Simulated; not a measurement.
According to DFT-PBEsol with PAW potentials, Ru in the hcp (Mg type) structure (P6_3/mmc) relaxes to a = 2.690 Å, c = 4.251 Å. Ru has 12 nearest neighbours from 2.63 Å (anticuboctahedral).

Electronic character: metallic (no gap).

Measured, for comparison: V (Å³/atom) 13.45 [static lattice; 0 K; as given in K. Lejaeghere, V. Van Speybroeck, G. Van Oost et al., Critical reviews in solid state and materials sciences (2013), arXiv:1204.2733] against 13.32. The calculation is for a static lattice.

The cell was relaxed with PBEsol under the symmetry of its start. The run is not spin-polarised. Axis ratios of metals converge slowly with the k-mesh, so a and c are less sure than the volume. Spin–orbit coupling is left out wherever it is not named.

Potentials: the earlier of the program's two PAW sets. The files were generated under PBE; for other functionals the program regenerates the frozen cores, and for LDA and PBEsol the local potential too.
